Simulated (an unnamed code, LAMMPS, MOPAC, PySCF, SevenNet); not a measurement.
## Zinc-blende InP, lattice constant a

Reference value: 5.858 Å (measured, static lattice: zero-point anharmonic expansion removed; as tabulated in Mejia-Rodriguez and Trickey (2018), arXiv:1807.09216).

```tsv
level (code)	value (Å)
Vashishta InP.vashishta (LAMMPS)	5.868
PM6 semi-empirical Hartree-Fock (MOPAC)	5.599
SevenNet-l3i5	5.955
LDA (unnamed code)	5.827
PBE (unnamed code)	[?]
PBE-D3(BJ) (unnamed code)	5.893
r²SCAN+SOC (unnamed code)	5.905
r²SCAN+rVV10 (unnamed code)	5.886
PBE0 (unnamed code)	5.895
r²SCAN0 (unnamed code)	[?]
Hartree–Fock (unnamed code)	[?]
```

### Question
Fill in the missing entries.

### Answer

- PBE (unnamed code), value (Å): 5.959
- r²SCAN0 (unnamed code), value (Å): 5.873
- Hartree–Fock (unnamed code), value (Å): 5.979

Errors against the reference: Vashishta InP.vashishta +0.17 %, PM6 semi-empirical Hartree-Fock (MOPAC) -4.42 %, SevenNet-l3i5 +1.66 %, LDA -0.53 %, PBE +1.72 %, PBE-D3(BJ) +0.60 %, r²SCAN+SOC +0.80 %, r²SCAN+rVV10 +0.48 %, PBE0 +0.63 %, r²SCAN0 +0.26 %, Hartree–Fock +2.07 %.

Once the reference is moved by up to 0.10 % (a margin picked here for doubts on the reference and the settings) and values within 0.10 % count as equal, the nearest can be Vashishta InP.vashishta (+0.17 %) or r²SCAN0 (+0.26 %). Farthest off among them: PM6 semi-empirical Hartree-Fock (MOPAC) (-4.42 %). Within 1 %: Vashishta InP.vashishta, LDA, PBE-D3(BJ), r²SCAN+SOC, r²SCAN+rVV10, PBE0, r²SCAN0.

PM6 semi-empirical Hartree-Fock (MOPAC): the method was fitted mainly to molecules. PM6 semi-empirical Hartree-Fock (MOPAC): the run uses a supercell at the zone centre in place of a k mesh. Cutoffs and k meshes differ between the levels. The unnamed code's density-functional and Hartree–Fock values are scalar-relativistic unless marked +SOC, with PAW data made under PBE.

Empirical potentials (Vashishta InP.vashishta) are fitted to chosen data: where that held the value shown, agreement is built in, and what lay outside the fit can be far off. Machine-learned potentials (SevenNet-l3i5) are trained on DFT data: a solid inside that data is no test of them.

Differences are worked out from the printed values.
